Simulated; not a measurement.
In PBE (plane waves, PAW), CaBr₂ in the orthorhombic phase (Pnnm; Ca on 2a, Br on 4g) relaxes to a = 6.711 Å, b = 6.966 Å, c = 4.385 Å. Ca has 6 nearest neighbours from 2.91 Å (octahedral). Its formation energy from the elements is -2.05 eV/atom, with no fitted shifts.

The Kohn–Sham gap is 4.55 eV (direct). The valence maximum lies at Γ and the conduction minimum at Γ.

Measured, for comparison: ΔH_f (eV/atom) -2.36 [room temperature; 298 K; as given in Amanda Wang, Ryan Kingsbury, Matthew McDermott et al., Scientific Reports (2021), doi:10.1038/s41598-021-94550-5] against -2.05. The calculation is for a static lattice.

The first step of the workflow began from a Materials Project structure, measured or hypothetical; the Crystallography Open Database files this formula in space group No. 58, but the cells were not matched. Whether it is the stable phase at ambient conditions was not checked. The PBE relaxation kept the symmetry of its start; whether a distortion lowers the energy is not shown. The references are the lowest solids computed at this level, not always the standard phases. Spin–orbit coupling is left out wherever it is not named.

Potentials: the later of the program's two PAW sets.
